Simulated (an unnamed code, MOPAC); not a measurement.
**Fluorite CaF2, band gap**

Reference value: 11.8 eV (measured, temperature not stated, no zero-point or thermal correction, indirect, our sources range from 11.80 to 12.00; as tabulated in Cadelano and Cappellini (2011), arXiv:1107.5962).

```json
[
 {"level (code)": "PM6 semi-empirical Hartree-Fock (MOPAC)", "value (eV)": "10.10", "cell (Å³/atom)": "15.21"},
 {"level (code)": "LDA (unnamed code)", "value (eV)": "6.92 (indirect)", "cell (Å³/atom)": "13.59"},
 {"level (code)": "BLYP (unnamed code)", "value (eV)": "7.40 (indirect)", "cell (Å³/atom)": "13.59"},
 {"level (code)": "PBE (unnamed code)", "value (eV)": "7.30 (indirect)", "cell (Å³/atom)": "13.59"},
 {"level (code)": "r²SCAN (unnamed code)", "value (eV)": "?", "cell (Å³/atom)": "13.59"},
 {"level (code)": "B3LYP (VWN-RPA form) (unnamed code)", "value (eV)": "?", "cell (Å³/atom)": "13.59"},
 {"level (code)": "r²SCANh (unnamed code)", "value (eV)": "8.97 (indirect)", "cell (Å³/atom)": "13.59"},
 {"level (code)": "Hartree–Fock (unnamed code)", "value (eV)": "18.97 (indirect)", "cell (Å³/atom)": "13.59"},
 {"level (code)": "G0W0@HSE06+SOC (unnamed code)", "value (eV)": "12.06", "cell (Å³/atom)": "13.61"},
 {"level (code)": "G0W0@PBE+SOC (unnamed code)", "value (eV)": "?", "cell (Å³/atom)": "13.61"},
 {"level (code)": "G0W0@PBEsol (unnamed code)", "value (eV)": "11.07 (indirect)", "cell (Å³/atom)": "13.59"},
 {"level (code)": "G0W0@r²SCAN (unnamed code)", "value (eV)": "?", "cell (Å³/atom)": "13.61"}
]
```

Problem. Complete the blanks.

Solution. 
- r²SCAN (unnamed code), value (eV): 7.95 (indirect)
- B3LYP (VWN-RPA form) (unnamed code), value (eV): 9.62 (indirect)
- G0W0@PBE+SOC (unnamed code), value (eV): 11.02
- G0W0@r²SCAN (unnamed code), value (eV): 11.40 (indirect)

Differences against the reference: PM6 semi-empirical Hartree-Fock (MOPAC) -1.70 eV, LDA -4.88 eV, BLYP -4.40 eV, PBE -4.50 eV, r²SCAN -3.85 eV, B3LYP (VWN-RPA form) -2.18 eV, r²SCANh -2.83 eV, Hartree–Fock +7.17 eV, G0W0@HSE06+SOC +0.26 eV, G0W0@PBE+SOC -0.78 eV, G0W0@PBEsol -0.73 eV, G0W0@r²SCAN -0.40 eV.

Leaving aside PM6 semi-empirical Hartree-Fock (MOPAC) (doubt noted below): Once the reference is moved by up to 0.83 eV (a margin picked here for doubts on the reference and the settings, and for temperature and zero-point motion) and values within 0.03 eV count as equal, the nearest can be G0W0@HSE06+SOC (+0.26 eV), G0W0@r²SCAN (-0.40 eV), G0W0@PBEsol (-0.73 eV) or G0W0@PBE+SOC (-0.78 eV). Of all the levels compared, Hartree–Fock (+7.17 eV) misses by most.

Density-functional gaps are differences of (generalised) Kohn–Sham levels of a static lattice; semilocal ones lie below quasiparticle gaps as a rule. Measured gaps hold zero-point and thermal shifts unless a correction is named.  PM6 semi-empirical Hartree-Fock (MOPAC): the gap is read on the k mesh or supercell of the run alone and can be too large. PM6 semi-empirical Hartree-Fock (MOPAC): the method was fitted mainly to molecules. PM6 semi-empirical Hartree-Fock (MOPAC): gaps of these semi-empirical methods are Hartree–Fock-like level differences, and their formation enthalpies are fitted 298 K values. G0W0@HSE06+SOC: GW on a hybrid start was not checked against another program. G0W0@HSE06+SOC, G0W0@PBE+SOC: spin–orbit coupling enters as the shift of the gap found with a semilocal functional. Values are at the measured cell; PM6 semi-empirical Hartree-Fock (MOPAC) at the level's own relaxed cell. Cutoffs and k meshes differ between the levels. The unnamed code's density-functional and Hartree–Fock values are scalar-relativistic unless marked +SOC, with PAW data made under PBE.

Differences are worked out from the printed values.
